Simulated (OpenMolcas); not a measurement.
# HBS (SMILES B=S) at PBE/def2-TZVP

We compute the energy of HBS. 

Program for the calculation: OpenMolcas 26.06.

1 further run of the same task is left out (set aside as unsound or not needed).

**The experiment to reproduce.**

NIST CCCBDB quotes, for the gas: dipole moment 1.3 D.

The runs below are set against these values where they give the same quantity.

### 1 The molecule

The species is HBS (3 atoms), meant as a singlet with charge 0. As SMILES, `B=S`. The coordinates come from a PBE0-D4/def2-TZVP relaxation.

Bond lengths: B1–S2 1.598 Å, B1–H3 1.175 Å. Angles: S2–B1–H3 180.0°.

### 2 A single-point energy at PBE/def2-TZVP

Contents of job.input:

```
* BHS Kohn-Sham DFT

&GATEWAY
 BasLib = $CurrDir
 Coord
 3
 angstrom
 B       -0.038660      -0.014560       0.134750
 S        0.399170       0.147640      -1.393290
 H       -0.360510      -0.133080       1.258530
 Basis = def2-TZVP
 Group = NoSym

&SEWARD
 GridInput
 Grid=Fine
 End of Grid

&SCF
 KSDFT = PBE
 PrOrbitals = 0
```

The basis set def2-TZVP is read from a file made from the Basis Set Exchange's data (not shown).

On the command line:

```console
export MOLCAS_MEM=1860
pymolcas job.input > job.log
```

What it wrote:

```text
--- Start Module: gateway ---
[...]
--- Stop Module: gateway /rc=_RC_ALL_IS_WELL_ ---
--- Start Module: seward ---
[...]
      Basis functions           74
--- Stop Module: seward /rc=_RC_ALL_IS_WELL_ ---
[...]
--- Start Module: scf ---
[...]
       Convergence after  13 Iterations
[...]
::    Total KS-DFT energy                            -423.4550679464
[...]
      Total spin, S                                     0.0000000000
[...]
      Total electronic charge=   22.000000
      Total            charge=   -0.000000
[...]
      Dipole Moment (debye):
      Origin of the operator (angstrom)=    0.2722    0.1006   -0.9501
                   X= -3.3034E-01               Y= -1.2230E-01               Z=  1.1529E+00           Total=  1.2056E+00
      Quadrupole Moment (debye*angstrom):
[...]
--- Stop Module: scf /rc=_RC_ALL_IS_WELL_ ---
[...]
```

Run time: 5.7 s. Hardware: 1 thread of Arm Neoverse V1, shared host; peak memory 0.42 GiB.

### 3 Summary of results

Level: PBE/def2-TZVP.

```
     quantity          value
 total energy  -423.45507 Eh
dipole moment         1.21 D
  HOMO energy       -7.41 eV
  LUMO energy       -2.11 eV
HOMO–LUMO gap        5.30 eV
```

Experiment gives 1.30 D for the dipole moment (NIST CCCBDB), so the computed value is 0.09 D (7 %) too low.
